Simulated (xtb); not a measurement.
xtb input (GFN1-xTB):

```bash
xtb mol.xyz --gfn 1 --opt tight --chrg 0 --uhf 0
```
mol.xyz:
```
6

C      0.00476229     0.43392420    -0.00203639
C      1.18383408    -0.15360148     0.00493325
F     -1.14596015    -0.26718838    -0.00280751
H     -0.17580160     1.50100015    -0.00772733
H      1.28003303    -1.23028006     0.01036986
H      2.07783169     0.45203897     0.00524394
```

Output:

```
-----------------------------------------------------------
     |                   =====================                   |
     |                           x T B                           |
     |                   =====================                   |
     |                         S. Grimme                         |
     |          Mulliken Center for Theoretical Chemistry        |
     |                    University of Bonn                     |
      -----------------------------------------------------------

   xtb is free software: you can redistribute it and/or modify it under
   the terms of the GNU Lesser General Public License as published by
   the Free Software Foundation, either version 3 of the License, or
   (at your option) any later version.

   xtb is distributed in the hope that it will be useful,
   but WITHOUT ANY WARRANTY; without even the implied warranty of
   MERCHANTABILITY or FITNESS FOR A PARTICULAR PURPOSE.  See the
   GNU Lesser General Public License for more details.

   Cite this work as:
   * C. Bannwarth, E. Caldeweyher, S. Ehlert, A. Hansen, P. Pracht,
     J. Seibert, S. Spicher, S. Grimme, WIREs Comput. Mol. Sci., 2020, 11,
     e01493. DOI: 10.1002/wcms.1493

   for GFN2-xTB:
   * C. Bannwarth, S. Ehlert and S. Grimme., J. Chem. Theory Comput., 2019,
     15, 1652-1671. DOI: 10.1021/acs.jctc.8b01176
   for GFN1-xTB:
   * S. Grimme, C. Bannwarth, P. Shushkov, J. Chem. Theory Comput., 2017,
     13, 1989-2009. DOI: 10.1021/acs.jctc.7b00118
   for GFN0-xTB:
   * P. Pracht, E. Caldeweyher, S. Ehlert, S. Grimme, ChemRxiv, 2019, preprint.
     DOI: 10.26434/chemrxiv.8326202.v1
   for GFN-FF:
   * S. Spicher and S. Grimme, Angew. Chem. Int. Ed., 2020, 59, 15665-15673.
     DOI: 10.1002/anie.202004239

   for ALPB and GBSA implicit solvation:
   * S. Ehlert, M. Stahn, S. Spicher, S. Grimme, J. Chem. Theory Comput.,
     2021, 17, 4250-4261. DOI: 10.1021/acs.jctc.1c00471

   for ddCOSMO and CPCM-X implicit solvation:
   * M. Stahn, S. Ehlert, S. Grimme, J. Phys. Chem. A,
     2023, XX, XXXX-XXXX. DOI: 10.1021/acs.jpca.3c04382

   for DFT-D4:
   * E. Caldeweyher, C. Bannwarth and S. Grimme, J. Chem. Phys., 2017,
     147, 034112. DOI: 10.1063/1.4993215
   * E. Caldeweyher, S. Ehlert, A. Hansen, H. Neugebauer, S. Spicher,
     C. Bannwarth and S. Grimme, J. Chem. Phys., 2019, 150, 154122.
     DOI: 10.1063/1.5090222
   * E. Caldeweyher, J.-M. Mewes, S. Ehlert and S. Grimme, Phys. Chem. Chem. Phys.
     2020, 22, 8499-8512. DOI: 10.1039/D0CP00502A

   for sTDA-xTB:
   * S. Grimme and C. Bannwarth, J. Chem. Phys., 2016, 145, 054103.
     DOI: 10.1063/1.4959605

   in the mass-spec context:
   * V. Asgeirsson, C. Bauer and S. Grimme, Chem. Sci., 2017, 8, 4879.
[...]
         :::::::::::::::::::::::::::::::::::::::::::::::::::::
         :: total energy             -10.949326585761 Eh    ::
         :: gradient norm              0.000126309846 Eh/a0 ::
         :: HOMO-LUMO gap              5.498886890840 eV    ::
         ::.................................................::
         :: SCC energy               -11.062899843909 Eh    ::
         :: -> electrostatic           0.016309266031 Eh    ::
         :: repulsion energy           0.114546994133 Eh    ::
         :: dispersion energy         -0.000973735985 Eh    ::
         :: halogen bond corr.         0.000000000000 Eh    ::
         :: add. restraining           0.000000000000 Eh    ::
         :: total charge               0.000000000000 e     ::
         :::::::::::::::::::::::::::::::::::::::::::::::::::::

           -------------------------------------------------
          |                Property Printout                |
           -------------------------------------------------

    * Orbital Energies and Occupations

         #    Occupation            Energy/Eh            Energy/eV
      -------------------------------------------------------------
         1        2.0000           -0.8620070             -23.4564
         2        2.0000           -0.6706039             -18.2481
         3        2.0000           -0.6278101             -17.0836
         4        2.0000           -0.5990981             -16.3023
         5        2.0000           -0.5747477             -15.6397
         6        2.0000           -0.5674172             -15.4402
         7        2.0000           -0.5270615             -14.3421
         8        2.0000           -0.5029398             -13.6857
         9        2.0000           -0.4517175             -12.2919 (HOMO)
        10                         -0.2496372              -6.7930 (LUMO)
        11                         -0.1208285              -3.2879
        12                         -0.1158846              -3.1534
        13                         -0.0711020              -1.9348
        14                          0.0155946               0.4244
        15                          0.2227635               6.0617
        16                          0.3195832               8.6963
        17                          0.4592057              12.4956
        18                          0.5936505              16.1541
      -------------------------------------------------------------
                  HL-Gap            0.2020804 Eh            5.4989 eV
             Fermi-level           -0.3506774 Eh           -9.5424 eV

  Mulliken/CM5 charges         n(s)   n(p)   n(d)
     1C     0.23333  0.19601   1.034  2.732  0.000
     2C    -0.12580 -0.22568   1.040  3.086  0.000
     3F    -0.24656 -0.27335   1.820  5.426  0.000
     4H     0.03325  0.08980   0.967  0.000  0.000
     5H     0.05782  0.11186   0.942  0.000  0.000
     6H     0.04796  0.10136   0.952  0.000  0.000

Wiberg/Mayer (AO) data.
largest (>0.10) Wiberg bond orders for each atom

 ---------------------------------------------------------------------------
     #   Z sym  total        # sym  WBO       # sym  WBO       # sym  WBO
 ---------------------------------------------------------------------------
Note: The following floating-point exceptions are signalling: IEEE_DENORMAL
normal termination of xtb
     1   6 C    3.869 --     2 C    1.943     4 H    0.966     3 F    0.955
     2   6 C    3.989 --     1 C    1.943     6 H    0.976     5 H    0.975
     3   9 F    1.092 --     1 C    0.955
     4   1 H    1.010 --     1 C    0.966
     5   1 H    1.000 --     2 C    0.975
     6   1 H    1.004 --     2 C    0.976
 ---------------------------------------------------------------------------

Topologies differ in total number of bonds
Writing topology from bond orders to xtbtopo.mol

 dipole moment from electron density (au)
     X       Y       Z
   0.5428   0.3980   0.0000  total (Debye):    1.711

           -------------------------------------------------
          |                Geometry Summary                 |
           -------------------------------------------------

      molecular mass/u    :       46.0436972
   center of mass at/Å    :       -0.0878614      -0.0195713      -0.0002196
  moments of inertia/u·Å² :        0.7751424E+01   0.4670808E+02   0.5445951E+02
rotational constants/cm⁻¹ :        0.2174779E+01   0.3609147E+00   0.3095444E+00

 * 5 selected distances

     #   Z          #   Z                                           value/Å
     1   6 C        2   6 C                                       1.3156787
     1   6 C        3   9 F                                       1.3325022 (max)
     1   6 C        4   1 H                                       1.0846675
     2   6 C        5   1 H                                       1.0798741
     2   6 C        6   1 H                                       1.0786484 (min)

 * 3 distinct bonds (by element types)

   Z      Z             #   av. dist./Å        max./Å        min./Å
   1 H    6 C           3     1.0810633     1.0846675     1.0786484
   6 C    6 C           1     1.3156787     1.3156787     1.3156787
   6 C    9 F           1     1.3325022     1.3325022     1.3325022

optimized geometry written to: xtbopt.xyz

           -------------------------------------------------
          | TOTAL ENERGY              -10.949326585761 Eh   |
          | GRADIENT NORM               0.000126309846 Eh/α |
          | HOMO-LUMO GAP               5.498886890840 eV   |
           -------------------------------------------------

------------------------------------------------------------------------
------------------------------------------------------------------------
 total:
 SCF:
 ANC optimizer:
```
